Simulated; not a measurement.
## Computed properties of PtS

PtS:
```yaml
crystal:
  lattice:
    - [3.47541, 0.00000, 0.00000]
    - [0.00000, 3.47541, 0.00000]
    - [0.00000, 0.00000, 6.06679]
  atoms:
    - { symbol: Pt, position: [0.50000, 0.00000, 0.50000] }
    - { symbol: Pt, position: [0.00000, 0.50000, 0.00000] }
    - { symbol: S, position: [0.00000, 0.00000, 0.75000] }
    - { symbol: S, position: [0.00000, 0.00000, 0.25000] }
```

Space group P4_2/mmc (No. 131); conventional cell a = b = 3.475 Å, c = 6.067 Å, α = β = γ = 90.00°.

Method: the unnamed program at the PBEsol level (PAW). The cell and atoms are relaxed at this level. Other levels are named where they apply.

### Cell and energy

| Quantity | Result |
|---|---|
| Volume per atom | 18.32 Å³ |
| Density | 10.29 g/cm³ |
| Formation energy from the elements (no fitted shifts) | -0.46 eV/atom |

### Electronic structure

| Property | Result |
|---|---|
| Band gap | 0.52 eV (direct) |
| Valence-band maximum | at M |
| Conduction-band minimum | at M |
| Electron effective mass | 0.82, 1.4, 1.4 mₑ (principal values) |
| Electron effective mass with spin–orbit coupling | 1.2, 1.7, 1.7 mₑ (principal values) |
| Hole effective mass with spin–orbit coupling | 0.19, 0.19, 4.2 mₑ (principal values) |
| HSE06 gap on the PBEsol cell | 1.85 eV |
| Gap with spin–orbit coupling | 0.45 eV |

### Mechanics

| Property | Result |
|---|---|
| Bulk modulus (Birch–Murnaghan fit) | 137 GPa |
| Pressure derivative B′ | 3.9 |

Measured values beside these (the calculation is for a static lattice, so differences also hold thermal and zero-point effects unless the basis says static lattice):

```tsv
quantity	measured	PBEsol	basis and source
gap (eV)	0.80	0.52 (0.45 with spin–orbit coupling); HSE06 1.85	room temperature; as given in M. J. van Setten, M. Giantomassi, X. Gonze et al., Physical review. B. (2017), arXiv:1709.07349
```

The first step of the workflow began from a Materials Project structure, measured or hypothetical; the Crystallography Open Database files this formula in space group No. 131, but the cells were not matched. Whether it is the stable phase at ambient conditions was not checked. The PBEsol relaxation kept the symmetry of its start; whether a distortion lowers the energy is not shown. No spin polarisation was allowed. The references are the lowest solids computed at this level, not always the standard phases. Scalar-relativistic: spin–orbit coupling is off unless named, which matters more the heavier the elements.

Potentials: the later of the program's two PAW sets.
